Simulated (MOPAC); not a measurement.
# C4H4N2 (pyridazine): PM7

Wanted: a structure relaxation of C4H4N2 (pyridazine). 

The results are computed with MOPAC 23.2.5.

3 further runs of the same task are left out: 3 set aside as unsound or not needed.

### 1 The system as given

C4H4N2: 10 atoms, total charge 0, spin state singlet. As SMILES, `c1ccnnc1`. All atoms were displaced at random from a relaxed shape. The run starts from this shape.

Bond lengths: C1–C2 1.388 Å, C2–C3 1.394 Å, C3–N4 1.312 Å, N4–N5 1.289 Å, C1–C6 1.398 Å, N5–C6 1.316 Å, C1–H7 1.069 Å, C2–H8 1.084 Å, C3–H9 1.079 Å, C6–H10 1.097 Å. Some angles: C1–C2–C3 116.8°, C2–C1–C6 116.2°, C2–C3–N4 122.9°, C3–N4–N5 120.3°, N4–N5–C6 121.2°, C1–C6–N5 122.5°, C1–C2–H8 121.0°, C3–C2–H8 122.2°, C2–C1–H7 122.3°, C6–C1–H7 121.5°. A long bond or contact: C3–C6 2.634 Å.

### 2 A structure relaxation at PM7

Input file c4h4n2.mop:

```
PM7 DISP GNORM=0.05 PRECISE BONDS EF CYCLES=300 AUX(PRECISION=6) THREADS=1
job C4H4N2
c1ccnnc1
C 0.810360 1 -0.307020 1 -0.631354 1
C 0.089047 1 -1.015985 1 0.319825 1
C -0.922247 1 -0.325665 1 0.985208 1
N -1.212401 1 0.929722 1 0.735517 1
N -0.551636 1 1.585622 1 -0.156447 1
C 0.432407 1 1.024405 1 -0.826240 1
H 1.599483 1 -0.752315 1 -1.199434 1
H 0.318437 1 -2.053509 1 0.535493 1
H -1.525805 1 -0.797827 1 1.745464 1
H 0.939815 1 1.669109 1 -1.554762 1
```

On the command line:

```sh
$ mopac c4h4n2.mop
```

**Question.** What will come out? Wanted: total energy at the end; dipole moment; HOMO energy; LUMO energy; HOMO–LUMO gap; dispersion energy; heat of formation.

Computed results:

Level: PM7.

| quantity | value |
| --- | --- |
| total energy at the end | -33.68291 Eh |
| dipole moment | 4.41 D |
| HOMO energy | -10.51 eV |
| LUMO energy | -0.77 eV |
| HOMO–LUMO gap | 9.74 eV |
| dispersion energy | -1.86 kJ/mol |
| heat of formation | 53.2 kcal/mol |

At the final geometry: Bond lengths: C1–C2 1.391 Å, C2–C3 1.402 Å, C3–N4 1.357 Å, N4–N5 1.291 Å, C1–C6 1.402 Å, N5–C6 1.357 Å, C1–H7 1.088 Å, C2–H8 1.088 Å, C3–H9 1.093 Å, C6–H10 1.093 Å. Some angles: C1–C2–C3 117.6°, C2–C1–C6 117.6°, C2–C3–N4 121.3°, C3–N4–N5 121.1°, N4–N5–C6 121.1°, C1–C6–N5 121.3°, C1–C2–H8 121.5°, C3–C2–H8 120.9°, C2–C1–H7 121.5°, C6–C1–H7 120.9°. The optimisation took 24 steps and changed the energy by -0.132 eV. The measured heat of formation at 298 K is 66.5 kcal/mol (CRC Handbook of Chemistry and Physics); the method is off by -13.4 kcal/mol.

**Sources of the measured values.**

CRC Handbook of Chemistry and Physics quotes, for the gas at 298.15 K: heat of formation 66.5 kcal/mol.

Run time: the MOPAC run behind this (10 atoms in its input) took 0.1 s of wall time on one thread of Intel Xeon Platinum 8375C (Ice Lake). The host was shared with other jobs.
